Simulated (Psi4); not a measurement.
**H2S (hydrogen sulfide), step by step**

Wanted: a series of 10 runs (PBE-D4/def2-SVP, PBE0-D4/def2-TZVP, PBE-D4/def2-TZVPP, r2SCAN-D4/def2-TZVPP, B3LYP-D4/def2-TZVPP, PBE0-D4/def2-TZVPP, wB97M-V/def2-TZVPP, CCSD(T)/def2-TZVPP, and more) of H2S (hydrogen sulfide). 

The results are computed with Psi4 1.11.

**Experimental background.**

For the gas, Raman spectroscopy puts the symmetric stretch ν₁ at 2602 cm⁻¹ at room temperature, in a natural fluid inclusion that also holds CH₄, CO₂ and N₂ [3]. Infrared absorption of H₂S diluted in SF₆ has its characteristic peak at 2625 cm⁻¹ [2]. The first is assigned to ν₁ but lies roughly 10 cm⁻¹ below the value of the isolated molecule, as expected for a dense gas mixture. The second is a maximum within the rotational structure, not a band origin, and does not separate the symmetric from the antisymmetric stretch.

In ice at 10 K, H₂S formed from SO₂ and H atoms absorbs at 2559 cm⁻¹ [1]. A small band at 1860 cm⁻¹ in the deuterium experiment is assigned to the D–S stretch of solid D₂S [1]. Both belong to molecules with neighbours, which lower the stretching frequency, so the gas values suit a free-molecule calculation better. Harmonic S–H frequencies should be expected roughly 4% above the measured fundamentals.

Photofragment excitation of jet-cooled H₂S in argon gives a single rovibronic line, 0₀₀–1₁₀ (upper–lower), at 71877.7 cm⁻¹, and a feature dominated by 1₁₀–0₀₀ at 71916.5 cm⁻¹ [4]. The rotationless band origin lies between them. These lines test energy differences between specific levels, not a vertical excitation energy.

Sources

[1] "Chemical pathways of SO2 with hydrogen atoms on interstellar ice analogues" (2024, arXiv:2411.09129)
[2] "Electrochemical and Infrared Absorption Spectroscopy Detection of SF6 Decomposition Products" (2017, doi:10.3390/s17112627)
[3] "Phase transitions in natural C-O-H-N-S fluid inclusions - implications for gas mixtures and the behavior of solid H2S at low temperatures" (2021, doi:10.1038/s41467-021-27269-6)
[4] "Rotational and nuclear-spin level dependent photodissociation dynamics of H2S" (2021, doi:10.1038/s41467-021-24782-6)

This is context; the session makes no direct comparison.

## Step 1: The molecule

H2S: 3 atoms, total charge 0, spin state singlet. As SMILES, `S`. The coordinates come from a GFN2-xTB, rattled relaxation. The run starts from this shape.

Bond lengths: S1–H2 1.316 Å, S1–H3 1.358 Å. Angles: H2–S1–H3 91.8°.

## Step 2: A geometry optimisation at PBE-D4/def2-SVP (density fitting) (run 1)

File calc.inp:

```
memory 3.3 GB

molecule geom {
  S      0.505345    -0.288399     0.254441
  H      0.118203     0.966249     0.162665
  H     -0.620862    -0.725349    -0.366579
  symmetry c1
}

set globals {
  reference rks
  scf_type df
  geom_maxiter 60
  max_force_g_convergence 0.0005
}

result, w = opt("pbe-d4/def2-SVP", return_wfn=True)
```

Command:

```bash
psi4 -n 2 calc.inp calc.out
```

calc.out:

```text
[...]
  Running in c1 symmetry.
[...]
  Nuclear repulsion =   12.941717730043063
[...]
  Multiplicity = 1
[...]
  Nalpha       = 9
  Nbeta        = 9
[...]
    Number of basis functions: 28
[...]
   @DF-RKS iter   1:  -399.03903265739865   -8.43447e-02   9.85247e-03 ADIIS/DIIS
[...]
   @DF-RKS iter   6:  -399.08422479417465   -1.70530e-13   6.05591e-09 DIIS
[...]
    Orbital Energies [Eh]
    ---------------------
    Doubly Occupied:
       1A    -88.030776     2A     -7.674163     3A     -5.702757
       4A     -5.699248     5A     -5.690067     6A     -0.666025
       7A     -0.392754     8A     -0.321014     9A     -0.214701
[...]
  @DF-RKS Final Energy:  -399.08422479417465
   => Energetics <=
    Nuclear Repulsion Energy =             12.7134093413425813
    One-Electron Energy =                -576.2617796326296684
    Two-Electron Energy =                 190.6761185483696579
    DFT Exchange-Correlation Energy =     -26.2114190207384965
    Empirical Dispersion Energy =          -0.0005540305186767
    VV10 Nonlocal Energy =                  0.0000000000000000
    Total Energy =                       -399.0842247941746450
[...]
 Multipole Moments:
 ------------------------------------------------------------------------------------
     Multipole            Electronic (a.u.)      Nuclear  (a.u.)        Total (a.u.)
 ------------------------------------------------------------------------------------
 L = 1.  Multiply by 2.5417464519 to convert [e a0] to [Debye]
 Dipole X            :          1.0364930           -1.4858220           -0.4493291
 Dipole Y            :         -0.5397698            0.7737248            0.2339550
 Dipole Z            :          0.0000000            0.0000000            0.0000000
 Magnitude           :                                                    0.5065881
[...]
  -Total Gradient:
     Atom            X                  Y                   Z
    ------   -----------------  -----------------  -----------------
       1       -0.000015442558    -0.000028421764    -0.000000000000
       2       -0.000007679363     0.000020020259    -0.000000000000
       3        0.000022120587     0.000008926514     0.000000000000
[...]
    Final optimized geometry and variables:
    Molecular point group: c1
    Full point group: Cs
    Geometry (in Angstrom), charge = 0, multiplicity = 1:
    S            0.050004552990    -0.026039298588    -0.000000000000
    H           -0.343363156267     1.276958662190     0.000000000000
    H           -1.242972840663    -0.450892349923     0.000000000000
    Psi4 run time: 0:00:13.22
[...]
```

The script printed:

```text
Optimizer: Optimization complete!
```

Wall time 16 s (2 threads of Intel Xeon at 2.50GHz (Skylake/Cascade Lake), shared host); peak memory 0.28 GiB.

The path in brief:

```csv
step,energy from the first frame kept (eV),largest force (eV/Å)
0,0.0000,1.2647
1,-0.0272,0.0224
2,-0.0272,0.0017
```

After the run. Bond lengths: S1–H2 1.361 Å, S1–H3 1.361 Å. Angles: H2–S1–H3 91.4°.

## Step 3: A geometry optimisation at PBE0-D4/def2-TZVP (density fitting) (run 2)

File input.inp:

```
memory 3300 mb

molecule m {
  S      0.505793    -0.290115     0.254524
  H      0.110522     1.009045     0.162395
  H     -0.627399    -0.713716    -0.368956
  symmetry c1
}

set {
  basis                   def2-TZVP
  scf_type                df
  geom_maxiter            50
  max_force_g_convergence 0.0002
}

optimize("pbe0-d4")
print_variables()
```

Command:

```bash
psi4 input.inp input.out -n 2
```

input.out, shortened:

```text
[...]
  Running in c1 symmetry.
[...]
  Nuclear repulsion =   12.713408749281962
[...]
  Multiplicity = 1
[...]
  Nalpha       = 9
  Nbeta        = 9
[...]
    Number of basis functions: 49
[...]
   @DF-RKS iter   1:  -399.21399071697851   -1.62709e-01   7.98579e-03 ADIIS/DIIS
[...]
   @DF-RKS iter   6:  -399.26165901573376   -1.36424e-12   2.34674e-09 DIIS
[...]
  @DF-RKS Final Energy:  -399.26165901573376
   => Energetics <=
    Nuclear Repulsion Energy =             12.8971725078727193
    One-Electron Energy =                -576.8289884621327701
    Two-Electron Energy =                 184.5110433266059431
    DFT Exchange-Correlation Energy =     -19.8404388022405698
    Empirical Dispersion Energy =          -0.0004475858390830
    VV10 Nonlocal Energy =                  0.0000000000000000
    Total Energy =                       -399.2616590157337555
[...]
 Multipole Moments:
 ------------------------------------------------------------------------------------
     Multipole            Electronic (a.u.)      Nuclear  (a.u.)        Total (a.u.)
 ------------------------------------------------------------------------------------
 L = 1.  Multiply by 2.5417464519 to convert [e a0] to [Debye]
 Dipole X            :          1.0462918           -1.4520632           -0.4057715
 Dipole Y            :         -0.5447762            0.7560505            0.2112743
 Dipole Z            :         -0.0000000            0.0000000           -0.0000000
 Magnitude           :                                                    0.4574793
[...]
  -Total Gradient:
     Atom            X                  Y                   Z
    ------   -----------------  -----------------  -----------------
       1        0.000004968699    -0.000002805905    -0.000000000000
       2        0.000013066910     0.000034769161     0.000000000000
       3       -0.000020736445    -0.000030557074     0.000000000000
[...]
    Final optimized geometry and variables:
    Molecular point group: c1
    Full point group: Cs
    Geometry (in Angstrom), charge = 0, multiplicity = 1:
    S            0.048868419655    -0.025444478261    -0.000000000000
    H           -0.328271464237     1.261863330332     0.000000000000
    H           -1.222022030584    -0.454666997706     0.000000000000
  Variable Map:
[...]
```

The script printed:

```text
Optimizer: Optimization complete!
```

Wall time 17 s (2 threads of Intel Xeon at 2.50GHz (Skylake/Cascade Lake), shared host); peak memory 0.34 GiB.

Steps, from the record of the run:

```csv
step,energy from the first frame kept (eV),largest force (eV/Å)
0,0.0000,0.7500
1,-0.0103,0.0226
2,-0.0103,0.0019
```

After the run. Bond lengths: S1–H2 1.341 Å, S1–H3 1.341 Å. Angles: H2–S1–H3 92.3°.

Run 3 isn't shown in full; the table further down has it.

## Step 4: A single-point energy at PBE-D4/def2-TZVPP (density fitting) (run 4)

File job.in:

```
memory 3300 MB

molecule mol {
  0 1
  S      0.95386383    -0.54711729     0.48006980
  H      0.23518775     1.87837454     0.31805225
  H     -1.15020448    -1.35584070    -0.67950772
  units bohr
  symmetry c1
}

set {
  basis                def2-TZVPP
  reference            rks
  scf_type             df
  dft_radial_points    99
  dft_spherical_points 590
}

e, wfn = energy("pbe-d4", return_wfn=True)
```

Command:

```bash
psi4 -i job.in -o job.out -n 2
```

job.out:

```text
[...]
  Running in c1 symmetry.
[...]
  Nuclear repulsion =   12.897173113261045
[...]
  Multiplicity = 1
[...]
  Nalpha       = 9
  Nbeta        = 9
[...]
    Number of basis functions: 70
[...]
   @DF-RKS iter   1:  -399.15479231453230   -9.36120e-02   6.80075e-03 ADIIS/DIIS
[...]
   @DF-RKS iter   7:  -399.22841322636782   -2.94716e-09   2.88855e-07 DIIS
[...]
    Orbital Energies [Eh]
    ---------------------
    Doubly Occupied:
       1A    -88.047976     2A     -7.675596     3A     -5.697381
       4A     -5.693869     5A     -5.686671     6A     -0.676987
       7A     -0.403363     8A     -0.329810     9A     -0.227787
[...]
  @DF-RKS Final Energy:  -399.22841322636782
   => Energetics <=
    Nuclear Repulsion Energy =             12.8971731132610454
    One-Electron Energy =                -576.8136087970907511
    Two-Electron Energy =                 190.9127132952849024
    DFT Exchange-Correlation Energy =     -26.2241382505065665
    Empirical Dispersion Energy =          -0.0005525873164830
    VV10 Nonlocal Energy =                  0.0000000000000000
    Total Energy =                       -399.2284132263678202
[...]
 Multipole Moments:
 ------------------------------------------------------------------------------------
     Multipole            Electronic (a.u.)      Nuclear  (a.u.)        Total (a.u.)
 ------------------------------------------------------------------------------------
 L = 1.  Multiply by 2.5417464519 to convert [e a0] to [Debye]
 Dipole X            :          1.0737246           -1.4520635           -0.3783389
 Dipole Y            :         -0.5590593            0.7560501            0.1969909
 Dipole Z            :         -0.0000000           -0.0000000           -0.0000000
 Magnitude           :                                                    0.4265510
[...]
```

Run time: 9 s. Hardware: 2 threads of Intel Xeon at 2.50GHz (Skylake/Cascade Lake), shared host; peak memory 0.54 GiB.

Runs 5 to 9 aren't shown in full; the table further down has their settings and results.

## Step 5: A single-point energy at MP2/def2-QZVPP (density fitting, density fitting for correlation) (run 10)

File job.dat:

```
memory 3300 mb

molecule geom {
  0 1
  S
  H 1 1.341415
  H 1 1.341415 2 92.33266
  symmetry c1
}

set {
  basis def2-QZVPP
  scf_type df
  num_frozen_docc 5
}

result, w = energy('mp2', return_wfn=True)
print_variables()
```

Command:

```bash
psi4 -n 2 job.dat job.out
```

job.out:

```text
[...]
  Running in c1 symmetry.
[...]
  Nuclear repulsion =   12.897176087717861
[...]
  Multiplicity = 1
[...]
  Nalpha       = 9
  Nbeta        = 9
[...]
    Number of basis functions: 130
[...]
   @DF-RHF iter   1:  -398.68357850308740   -2.64280e-01   2.14092e-03 ADIIS/DIIS
[...]
   @DF-RHF iter   9:  -398.71940659637409   -8.20819e-11   9.96058e-09 DIIS
[...]
    Orbital Energies [Eh]
    ---------------------
    Doubly Occupied:
       1A    -91.965135     2A     -8.967323     3A     -6.648832
       4A     -6.648160     5A     -6.647170     6A     -0.979792
       7A     -0.588927     8A     -0.501256     9A     -0.384953
[...]
  @DF-RHF Final Energy:  -398.71940659637409
   => Energetics <=
    Nuclear Repulsion Energy =             12.8971760877178614
    One-Electron Energy =                -576.5700680876769866
    Two-Electron Energy =                 164.9534854035850913
    Total Energy =                       -398.7194065963740286
[...]
 Multipole Moments:
 ------------------------------------------------------------------------------------
     Multipole            Electronic (a.u.)      Nuclear  (a.u.)        Total (a.u.)
 ------------------------------------------------------------------------------------
 L = 1.  Multiply by 2.5417464519 to convert [e a0] to [Debye]
 Dipole X            :         -0.0000000            0.0000000           -0.0000000
 Dipole Y            :         -0.0000000            0.0000000           -0.0000000
 Dipole Z            :         -1.2041523            1.6371007            0.4329484
 Magnitude           :                                                    0.4329484
[...]
```

Run time: 7.2 s. Hardware: 2 threads of Intel Xeon at 2.50GHz (Skylake/Cascade Lake), shared host; peak memory 0.31 GiB.

## Step 6: Overview of the runs

```csv
run,level,geom maxiter,max force g convergence,energy (Eh),dipole moment (D),HOMO energy (eV),LUMO energy (eV),wall time
1,PBE-D4/def2-SVP (density fitting),60,0.0005,-399.084225,1.29,-5.84,0.04,16 s
2,PBE0-D4/def2-TZVP (density fitting),50,0.0002,-399.261659,1.16,-7.48,0.59,17 s
3,PBE0-D4/def2-TZVP (density fitting),–,–,-399.261659,1.16,–,–,47 s
4,PBE-D4/def2-TZVPP (density fitting),–,–,-399.228413,1.08,-6.20,-0.42,9 s
5,r2SCAN-D4/def2-TZVPP (density fitting),–,–,-399.374332,1.13,-6.49,-0.07,16 s
6,B3LYP-D4/def2-TZVPP (density fitting),–,–,-399.427682,1.07,-7.23,0.30,9 s
7,PBE0-D4/def2-TZVPP (density fitting),–,–,-399.262897,1.12,-7.49,0.60,11 s
8,wB97M-V/def2-TZVPP (density fitting),–,–,-399.373625,1.06,-9.82,2.35,16 s
9,"CCSD(T)/def2-TZVPP (density fitting, density fitting for correlation)",–,–,-398.931395,–,-10.44,3.55,11 s
10,"MP2/def2-QZVPP (density fitting, density fitting for correlation)",–,–,-398.926667,–,-10.48,2.66,7.2 s
```

## Step 7: What came out

| quantity | value |
| --- | --- |
| run 10, MP2/def2-QZVPP: total energy | -398.92667 Eh |
| run 10, MP2/def2-QZVPP: HOMO energy (Hartree–Fock orbitals) | -10.48 eV |
| run 10, MP2/def2-QZVPP: LUMO energy (Hartree–Fock orbitals) | 2.66 eV |
| run 10, MP2/def2-QZVPP: HOMO–LUMO gap (Hartree–Fock orbitals) | 13.14 eV |
| run 10, MP2/def2-QZVPP: correlation energy (5 core orbitals frozen) | -207.3 mEh |

Over runs 3, 4, 5, 6, 7, 8 the dipole moment (its size) runs from 1.06 D (wB97M-V/def2-TZVPP) to 1.16 D (PBE0-D4/def2-TZVP). The two ends differ in method and basis. Over runs 4, 5, 6, 7, 8 the HOMO–LUMO gap runs from 5.77 eV (PBE-D4/def2-TZVPP) to 12.18 eV (wB97M-V/def2-TZVPP). Totals of different functionals can't be ranked against each other. All runs together took 2.6 min, the longest 47 s.
